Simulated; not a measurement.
# BO (doublet): inputs that go wrong

2 inputs are run for BO (doublet) as typed; the log has to tell whether the result can be used and what must change.

Method: the settings change from run to run; program: unnamed code, Gaussian basis.

16 further runs of the same task are left out: 2 for a known fault of the program, 3 that didn't finish, 11 set aside as unsound or not needed. Runs told in other sessions of the task aren't counted.

### Step 1. The system

The geometry is a PBE0/def2-TZVP stationary point (not a proven minimum).

2 atoms, charge 0, spin multiplicity 2.

Atoms are counted from 1 here; the program's logs count them from 0.

Bond lengths: B1–O2 1.201 Å.

As a file:

```xyz
2
BO
B     0.00000    0.00000    0.00000
O     0.00000    0.00000    1.20058
```

### Step 2. Input 1

Input file in.yaml:

```yaml
crystal:
  periodic: [false, false, false]
  atoms:
    - {symbol: B, position_ang: [0.000000, 0.000000, 0.000000]}
    - {symbol: O, position_ang: [0.000000, 0.000000, 1.200581]}
basis:
  gaussian: {orbitals: def2-SVP}
magnetization: {spin_polarized: false, initial_magnetization: 1}
correlation: {active_space: {window: {electrons: 2, orbitals: 1}}}
scf: {lower_state_search: off}
```

Started as:

```bash
> dft run in.yaml --threads 1 --pin off --events-out ev --progress --plain --max-ram 2393MiB
```

Standard output:

```text
Functional definition: HF
  name "HF"
  cite "Fock, Z. Phys. 61, 126 (1930) doi:10.1007/BF01340294"
  parent pbe
  exchange = exact_x
  correlation = 0
these checks for a lower state are left out or cut short: stability, starts, cluster_reference, orbital_swaps, neighbouring_geometries, increment
274 factors; integrals over basis functions are off by at most 1.1e-3 eV
mean field evaluation 1: about -2701.9937 eV, gradient 3.8e1 eV
mean field evaluation 2: about -2701.9966 eV, gradient 3.8e1 eV
mean field evaluation 4: about -2705.6982 eV, gradient 4.0e0 eV
mean field evaluation 8: about -2705.8511 eV, gradient 7.9e-2 eV
mean field -2705.85116945 eV, -99.4381963855 hartree, gradient 3.0e-6 eV, S^2 0.750000; 0 other end points of the search recorded, 0 dependent functions left out
reference -2705.85116945 eV, -99.4381963855 hartree; 7, 6 occupied and 21, 22 virtual orbitals, 274 factors
Error: 2 electrons in 1 orbitals form no window around the highest filled level of the reference
```

Run time: 0.09 s. Hardware: 1 thread of Arm Neoverse V2, shared host.

Diagnosis: The run stopped with an error. The active window can't be built from these electrons and orbitals. Fix: choose counts that fit the spin, the electrons and the basis.

### Step 3. Input 2

Input file in.yaml:

```yaml
crystal:
  periodic: [false, false, false]
  atoms:
    - {symbol: B, position_ang: [0.000000, 0.000000, 0.000000]}
    - {symbol: O, position_ang: [0.000000, 0.000000, 1.200581]}
basis:
  gaussian: {orbitals: cc-pVTZ-DK}
magnetization: {spin_polarized: false, initial_magnetization: 1}
correlation: {active_space: {window: {electrons: 3, orbitals: 3}, states: [{multiplicity: 2, weights: [1, 1]}], root: 5}}
accuracy: high
scf: {omitted_lower_state_checks: [cluster_reference]}
```

The command is unchanged.

Standard output:

```text
Error: the active space averages no state 5, counted from zero
```

It took 0.03 s on 1 thread of Arm Neoverse V2, shared host.

What is wrong: The run was refused. The root asked for lies beyond the states averaged. To mend it, average more states or name a lower root.

### Step 4. Summary

```csv
input,level,ended,cause,time
1,"CASSCF(2,1)/def2-SVP",stopped by an error,the active window can't be built from these electrons and orbitals,0.09 s
2,"CASSCF(3,3)/cc-pVTZ-DK",refused,the root asked for lies beyond the states averaged,0.03 s
```

1 stopped by an error, 1 refused.
